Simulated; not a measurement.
Skutterudite CoSb3, treated with PBEsol-D3(BJ) (PAW).

Settings: plane-wave cutoff 520 eV, 6×6×6 k mesh, Fermi–Dirac smearing 0.01 eV, no spin polarisation, scalar-relativistic PAW data made under PBE.

Shape and atoms are relaxed at each volume.

The direct gap at Γ against volume; x = 100 ln(V/21.880 Å³). One gap is withheld.

| V (Å³/atom) | x | gap (eV) |
|---|---|---|
| 21.005 | -4.08 | ? |
| 21.442 | -2.02 | 0.462 |
| 21.880 | 0.00 | 0.394 |
| 22.317 | 1.98 | 0.330 |
| 22.755 | 3.92 | 0.270 |

Task: Fit a straight line to the rows shown, give the volume deformation potential and predict the withheld gap.

Result: Means of the 4 rows: x̄ = 0.970, ȳ = 0.3640 eV. Σ(x − x̄)(y − ȳ) = -0.6338 and Σ(x − x̄)² = 19.604, so the slope is -0.0323 eV per unit of x, and dE_g/d ln V = -3.2 eV. At x = -4.08: 0.3640 + (-0.0323) × (-4.08 − (0.970)) = 0.527 eV. The run gives 0.534 eV, 0.007 eV above the line, as the curve bends the same way over all rows. This is the gap at Γ only: at this volume the smallest gap on the k mesh is lower, 0.492 eV, so the band edges no longer both lie at Γ.

Measured, for comparison: band gap 0.63 eV (temperature not stated, no zero-point or thermal correction; as tabulated in Kim et al. (2020), doi:10.1038/s41597-020-00723-8). Reported gaps of CoSb3 scatter widely.

Spin–orbit coupling is not included; it can shift the gap somewhat.

Note: the bulk modulus comes from volumes at which shape and atoms were relaxed.

The program is a code for electronic structure.
